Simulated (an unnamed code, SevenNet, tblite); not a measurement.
**Ladder of methods for the volume per atom of black phosphorus**

Reference value: 18.97 Å³/atom (measured, temperature not stated, not corrected to a static lattice; as tabulated in Appalakondaiah et al. (2012), arXiv:1211.3512).

| level (code) | value (Å³/atom) |
|---|---|
| GFN2-xTB (tblite) | 17.71 |
| SevenNet-l3i5 | 21.02 |
| LDA (unnamed code) | 17.25 |
| PBE (unnamed code) | (withheld) |
| PBE-D4 (unnamed code) | 17.71 |
| r²SCAN-D4 (unnamed code) | 19.69 |
| HSE06-D3(BJ) (unnamed code) | (withheld) |

Question: Fill in the missing entries.

Answer: 
- PBE (unnamed code), value (Å³/atom): 21.34
- HSE06-D3(BJ) (unnamed code), value (Å³/atom): 17.51

Differences against the reference: GFN2-xTB -6.6 %, SevenNet-l3i5 +10.8 %, LDA -9.1 %, PBE +12.5 %, PBE-D4 -6.6 %, r²SCAN-D4 +3.8 %, HSE06-D3(BJ) -7.7 %.

The reference's temperature isn't stated, so close values are not ranked against it. Off by more than 3.8 %, or 5.2 % on the side where a correction would as a rule narrow the miss (bounds picked here): PBE (+12.5 %), SevenNet-l3i5 (+10.8 %), LDA (-9.1 %), HSE06-D3(BJ) (-7.7 %), PBE-D4 (-6.6 %), GFN2-xTB (-6.6 %).

The reference isn't brought to a static lattice, while the calculations are for one, so the differences are not the levels' errors alone. A static lattice is as a rule a little smaller than the measured one.  GFN2-xTB: the method was fitted mainly to molecules. GFN2-xTB: the run uses a supercell at the zone centre in place of a k mesh. LDA: LDA has no dispersion term either, though it tends to give short spacings of layers, chains or molecules. PBE: for a layered or molecular solid the relaxed cell lies over 5 % above the published volume, where the minimum can be shallow. PBE: the cell comes from a level without a dispersion term, which matters for the spacing of layers, chains or molecules. Cutoffs and k meshes differ between the levels. The unnamed code's density-functional and Hartree–Fock values are scalar-relativistic unless marked +SOC, with PAW data made under PBE.

Machine-learned potentials (SevenNet-l3i5) are trained on DFT data: a solid inside that data is no test of them.

Differences are worked out from the printed values.
